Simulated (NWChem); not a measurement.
# NS (Mononitrogen monosulfide) at UB3LYP/6-31G(d) (spherical functions)

Wanted: energy and forces of NS (Mononitrogen monosulfide). 

Program for the calculation: NWChem 7.3.0.

4 further runs of the same task are left out: 4 set aside as unsound or not needed.

**Experimental background.**

NIST CCCBDB quotes, for the gas: dipole moment 1.81 D.

The results are compared with them further down.

### Step 1. Starting point

NS has 2 atoms, charge 0, and is taken as a doublet. SMILES: `[N]=S`. The shape is that of a PBE0-D4/def2-TZVP optimisation.

Bond lengths: N1–S2 1.486 Å.

### Step 2. Energy and gradient at UB3LYP/6-31G(d) (spherical functions)

Contents of ns.nw:

```
echo
start ns
title "NS"
memory 2200 mb
charge 0

geometry units angstrom noautosym nocenter noautoz
N        0.000000       0.000000      -0.011220
S        0.000000       0.000000       1.474400
end

basis "ao basis" spherical bse
* library 6-31G*
end

dft
xc b3lyp
mult 2
grid xfine
convergence energy 1e-08
iterations 100
mulliken
end

task dft gradient
```

Command:

```sh
$ nwchem ns.nw > ns.out
```

The program printed:

```text
[...]
          Wavefunction type:  spin polarized.
          No. of atoms     :     2
          No. of electrons :    23
[...]
          Charge           :     0
          Spin multiplicity:     2
[...]
          AO basis - number of functions:    32
[...]
              XC Information
              --------------
                         B3LYP Method XC Potential
                     Hartree-Fock (Exact) Exchange  0.200
                        Slater Exchange Functional  0.800 local
                    Becke 1988 Exchange Functional  0.720 non-local
              Lee-Yang-Parr Correlation Functional  0.810
                  VWN I RPA Correlation Functional  0.190 local
[...]
 d= 0,ls=0.0,diis     1   -452.8234294131 -4.93D+02  1.20D-02  5.66D-02     0.4
[...]
 d= 0,ls=0.0,diis    12   -452.8532255973 -1.78D-09  3.33D-07  1.18D-10     3.0
[...]
         Total DFT energy =     -452.853225597291
      One electron energy =     -702.697930997288
           Coulomb energy =      242.483056826854
    Exchange-Corr. energy =      -32.532706570141
 Nuclear repulsion energy =       39.894355143284
[...]
      Total Density - Mulliken Population Analysis
     ---------------------------------------------
    Atom       Charge   Shell Charges
 -----------   ------   -------------------------------------------------------
    1 N    7     7.27   2.00  0.90  2.15  0.98  1.22  0.03
    2 S   16    15.73   2.00  2.00  5.97  1.40  2.87  0.49  0.89  0.10
[...]
      <S2> =      0.7550 (Exact =     0.7500)
[...]
  wavefunction    = open shell
                         DFT ENERGY GRADIENTS
    atom               coordinates                        gradient
                 x          y          z           x          y          z
   1 N       0.000000   0.000000  -0.021203   -0.000000   0.000000   0.033154
   2 S       0.000000   0.000000   2.786212    0.000000  -0.000000  -0.033154
[...]
```

Run time: 4.2 s. Hardware: 1 thread of AMD EPYC 9R45 (Zen 5), shared host; peak memory 0.11 GiB.

### Step 3. What came out

At UB3LYP/6-31G* (spherical functions):

| quantity | value |
| --- | --- |
| total energy | -452.85323 Eh |
| dipole moment | 1.73 D |
| HOMO energy (highest over α and β) | -5.78 eV |
| LUMO energy (lowest over α and β) | -3.55 eV |
| ⟨S²⟩ | 0.755 |
| largest force on an atom | 1.705 eV/Å |

The largest force is 1.70 eV/Å: the shape isn't a stationary point for this species at this level. Experiment gives 1.81 D for the dipole moment (NIST CCCBDB), so the computed value is 0.08 D (5 %) too low.
